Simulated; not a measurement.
NbC (rock salt, Fm-3m), LDA in a plane-wave PAW code, all energies at zero smearing, with the estimated change up to a 700 eV cutoff added, with one set of potentials and settings (totals compare only within such a set). Cell of 2 atoms (1 Nb, 1 C): -4686.844 eV.

```tsv
element	reference phase	E (eV/atom)
Nb	Im-3m, 1 atoms in the cell	-4442.5966
C	Fd-3m, 2 atoms in the cell	-242.9976
```

Formation energy per atom, worked out: (-4686.844 − 1×(-4442.5966) − 1×(-242.9976))/2 = -0.625 eV/atom (-60 kJ per mol of atoms), at 0 K, without zero-point energy or fitted corrections.

Measured, for comparison: ΔH_f (eV/atom) -0.73 [room temperature; 298 K; as given in Amanda Wang, Ryan Kingsbury, Matthew McDermott et al., Scientific Reports (2021), doi:10.1038/s41598-021-94550-5] against -0.62. The calculation is for a static lattice.

The cell was relaxed with LDA under the symmetry of its start; of distortions, only those at the zone centre were tested. No spin polarisation was allowed. The references are the lowest solids computed at this level, not always the standard phases.

Potentials: the later of the program's two PAW sets.
